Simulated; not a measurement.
# CHOSi (quartet): one geometry, many settings, part 2 of 2

Gaussian basis; the settings change from run to run.

### Step 9. CCSD(T) on UHF/6-31G*

Input file in.yaml:

```yaml
crystal:
  periodic: [false, false, false]
  atoms:
    - {symbol: C, position_ang: [0.000000, 0.333035, 1.722367]}
    - {symbol: O, position_ang: [0.000000, -0.312160, 0.630489]}
    - {symbol: Si, position_ang: [0.000000, -0.015246, -1.042169]}
    - {symbol: H, position_ang: [0.000000, 1.411369, -1.492570]}
basis:
  gaussian: {orbitals: "6-31G*"}
magnetization: {spin_polarized: true, initial_magnetization: 3}
correlation: {method: ccsd_t, electrons: valence, diis_vectors: 4}
scf: {omitted_lower_state_checks: [cluster_reference]}
output: {forces: true}
```

Started as:

```console
$ dft run in.yaml --threads 1 --pin off --events-out ev --progress --plain --max-ram 2393MiB
```

The log of the run:

```text
Functional definition: HF
  name "HF"
  cite "Fock, Z. Phys. 61, 126 (1930) doi:10.1007/BF01340294"
  parent pbe
  exchange = exact_x
  correlation = 0
these checks for a lower state are left out or cut short: cluster_reference
467 factors; integrals over basis functions are off by at most 1.2e-3 eV
mean field evaluation 1: about -10936.7448 eV, gradient 1.8e1 eV
mean field evaluation 2: about -10936.7858 eV, gradient 1.8e1 eV
mean field evaluation 4: about -10940.1620 eV, gradient 4.2e0 eV
mean field evaluation 8: about -10940.5195 eV, gradient 3.3e-1 eV
mean field evaluation 16: about -10939.1429 eV, gradient 9.8e0 eV
mean field evaluation 32: about -10940.5187 eV, gradient 2.5e-1 eV
mean field evaluation 64: about -10940.1439 eV, gradient 9.2e-4 eV
mean field -10940.52241004 eV, -402.0567828164 hartree, gradient 1.6e-6 eV, S^2 3.763412; 7 other end points of the search recorded, 0 dependent functions left out
7 core orbitals not correlated: weight in the atoms' cores, before any rotation towards them, 1.000 or more for the frozen orbitals, at most 0.000 for the correlated occupied ones
reference -10940.52241004 eV, -402.0567828164 hartree; 9, 6 occupied and 35, 38 virtual orbitals, 467 factors
second order -8.46437125 eV of doubles, -0.00000000 eV of singles
cycle   1  -8.73387347 eV  change   -2.7e-1 eV  update   9.9e-2
cycle   2  -9.08957812 eV  change   -3.6e-1 eV  update   3.5e-2
cycle   3  -9.22038540 eV  change   -1.3e-1 eV  update   2.4e-2
cycle   4  -9.21465340 eV  change    5.7e-3 eV  update   8.5e-3
cycle   5  -9.21675067 eV  change   -2.1e-3 eV  update   4.5e-3
cycle   6  -9.21573176 eV  change    1.0e-3 eV  update   2.3e-3
cycle   7  -9.21766967 eV  change   -1.9e-3 eV  update   1.3e-3
cycle   8  -9.21830015 eV  change   -6.3e-4 eV  update   6.8e-4
cycle   9  -9.21865039 eV  change   -3.5e-4 eV  update   3.6e-4
cycle  10  -9.21857656 eV  change    7.4e-5 eV  update   1.7e-4
cycle  11  -9.21854585 eV  change    3.1e-5 eV  update   9.2e-5
cycle  12  -9.21851853 eV  change    2.7e-5 eV  update   5.1e-5
cycle  13  -9.21852952 eV  change   -1.1e-5 eV  update   3.2e-5
cycle  14  -9.21854922 eV  change   -2.0e-5 eV  update   2.1e-5
cycle  15  -9.21854753 eV  change    1.7e-6 eV  update   1.1e-5
cycle  16  -9.21855482 eV  change   -7.3e-6 eV  update   6.6e-6
cycle  17  -9.21855283 eV  change    2.0e-6 eV  update   4.2e-6
cycle  18  -9.21855351 eV  change   -6.7e-7 eV  update   2.3e-6
cycle  19  -9.21855340 eV  change    1.0e-7 eV  update   1.2e-6
cycle  20  -9.21855355 eV  change   -1.5e-7 eV  update   7.3e-7
cycle  21  -9.21855376 eV  change   -2.1e-7 eV  update   3.9e-7
cycle  22  -9.21855367 eV  change    9.2e-8 eV  update   1.7e-7
perturbative correction -0.29520894 eV, -0.0108487284 hartree
the calculation of the forces begins
Total energy: -10950.03617265 eV, -402.4064071436 hartree
Atom 0 at     0.000000     0.333035     1.722367 Å, force    -0.000000     0.838491     1.238459 eV/Å
Atom 1 at     0.000000    -0.312160     0.630489 Å, force    -0.000000    -1.051501    -0.462181 eV/Å
Atom 2 at     0.000000    -0.015246    -1.042169 Å, force    -0.000000     0.110403    -0.737349 eV/Å
Atom 3 at     0.000000     1.411369    -1.492570 Å, force    -0.000000     0.102607    -0.038929 eV/Å
Dipole moment:     0.000000    -0.047508    -0.681822 e Å
Checks for a lower state left out: cluster_reference
```

Wall time 8 s (1 thread of Arm Neoverse V2, shared host).

From the report: ⟨S²⟩ of the determinant 3.763 (pure quartet: 3.75); correlation -9.5138 eV; T1 0.026; largest double amplitude 0.08.

### Step 10. CASCI(11,8)/STO-3G

Input file in.yaml:

```yaml
crystal:
  periodic: [false, false, false]
  atoms:
    - {symbol: C, position_ang: [0.000000, 0.333035, 1.722367]}
    - {symbol: O, position_ang: [0.000000, -0.312160, 0.630489]}
    - {symbol: Si, position_ang: [0.000000, -0.015246, -1.042169]}
    - {symbol: H, position_ang: [0.000000, 1.411369, -1.492570]}
basis:
  gaussian: {orbitals: STO-3G}
magnetization: {spin_polarized: false, initial_magnetization: 3}
correlation: {active_space: {window: {electrons: 11, orbitals: 8}, fixed_orbitals: true, states: [{multiplicity: 4, weights: [1, 1, 0.5]}], root: 0}}
output: {forces: true}
```

The command is unchanged.

The log of the run:

```text
Functional definition: HF
  name "HF"
  cite "Fock, Z. Phys. 61, 126 (1930) doi:10.1007/BF01340294"
  parent pbe
  exchange = exact_x
  correlation = 0
348 factors; integrals over basis functions are off by at most 2.9e-8 eV
mean field evaluation 1: about -10804.6748 eV, gradient 1.6e1 eV
mean field evaluation 2: about -10804.7612 eV, gradient 1.6e1 eV
mean field evaluation 4: about -10808.2651 eV, gradient 4.3e0 eV
mean field evaluation 8: about -10808.9732 eV, gradient 1.5e-1 eV
mean field evaluation 16: about -10808.3950 eV, gradient 2.5e-1 eV
mean field evaluation 32: about -10808.9244 eV, gradient 5.5e-1 eV
mean field -10808.97329010 eV, -397.2224418259 hartree, gradient 1.4e-6 eV, S^2 3.750000; 7 other end points of the search recorded, 0 dependent functions left out
reference -10808.97329010 eV, -397.2224418259 hartree; 16, 13 occupied and 4, 7 virtual orbitals, 348 factors
state -10809.79080629 eV, -397.2524849918 hartree
state -10809.07885128 eV, -397.2263211279 hartree
state -10807.61679167 eV, -397.1725914280 hartree
the calculation of the forces begins
Total energy: -10809.79080629 eV, -397.2524849918 hartree
Atom 0 at     0.000000     0.333035     1.722367 Å, force    -0.000000     0.687800     0.700546 eV/Å
Atom 1 at     0.000000    -0.312160     0.630489 Å, force    -0.000000    -0.648564    -0.685862 eV/Å
Atom 2 at     0.000000    -0.015246    -1.042169 Å, force     0.000000     1.455177    -0.745140 eV/Å
Atom 3 at     0.000000     1.411369    -1.492570 Å, force     0.000000    -1.494413     0.730456 eV/Å
Dipole moment:     0.000000    -0.189923    -0.845816 e Å
```

It took 0.33 s on 1 thread of Arm Neoverse V2, shared host.

From the report: 280 determinants; active occupations (of the averaged states) 2.00, 1.99, 1.98, 1.79, 1.18, 0.86, 0.63, 0.58.

### Step 11. All runs side by side

Where basis and cores are those of an earlier UCCSDT(Q)/cc-pVDZ run (-10951.2133 eV), and the records show the same count of frozen orbitals and kind of state, the miss against it is given; a blank cell means that this couldn't be shown.

| level | correlated | functions | energy (eV) | from UCCSDT(Q) (meV) | time |
| --- | --- | --- | --- | --- | --- |
| HF (ROHF)/cc-pVDZ |  | 51 | -10941.0272 | 10186.1 | 0.78 s |
| CCSD(T) on UHF/6-31G | valence | 33 | -10944.6510 |  | 4.1 s |
| CASCI(3,4)/6-31G |  | 33 | -10938.3472 |  | 0.39 s |
| BCCD(T) on UHF/cc-pVDZ | outside noble gas | 51 | -10951.1558 | 57.5 | 8.5 s |
| CISDT/STO-3G | outside noble gas | 20 | -10812.3956 |  | 1.1 s |
| HF (ROHF)/cc-pVDZ |  | 51 | -10941.0256 | 10187.7 | 0.69 s |
| CCSD(T) on UHF/cc-pVDZ (beside a point charge) | all | 51 | -10951.8490 |  | 46 s |
| CCSD(T) on UHF/6-31G* | valence | 51 | -10950.0362 |  | 8 s |
| CASCI(11,8)/STO-3G (lowest root of an average) |  | 20 | -10809.7908 |  | 0.33 s |

### Step 12. What came out

What follows sums up all 2 parts.

```
quantity                                                   value
    runs                                                       9
quickest  CASCI(11,8)/STO-3G (lowest root of an average), 0.33 s
 slowest    CCSD(T) on UHF/cc-pVDZ (beside a point charge), 46 s
```

Total energies in different bases, with other cores or another treatment of relativity can't be set against each other. CCSD(T) on UHF/cc-pVDZ (beside a point charge) took 138 times as long as CASCI(11,8)/STO-3G (lowest root of an average); the jobs differ in more than the method. Hartree-Fock, CASSCF and CASCI lack dynamic correlation by design.
